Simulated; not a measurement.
With LDA (plane waves, PAW), Y in the hcp (Mg type) structure (P6_3/mmc) relaxes to a = 3.543 Å, c = 5.505 Å. Y has 12 nearest neighbours from 3.43 Å (anticuboctahedral).

Electronic character: metallic (no gap).

Measured, for comparison: V (Å³/atom) 32.95 [static lattice; 0 K; as given in K. Lejaeghere, V. Van Speybroeck, G. Van Oost et al., Critical reviews in solid state and materials sciences (2013), arXiv:1204.2733] against 29.93. The calculation is for a static lattice.

The cell was relaxed with LDA under the symmetry of its start. The run is not spin-polarised. Axis ratios of metals converge slowly with the k-mesh, so a and c are less sure than the volume. Scalar-relativistic: spin–orbit coupling is off unless named, which matters more the heavier the elements.

Potentials: the earlier of the program's two PAW sets. The files were generated under PBE; for other functionals the program regenerates the frozen cores, and for LDA and PBEsol the local potential too.
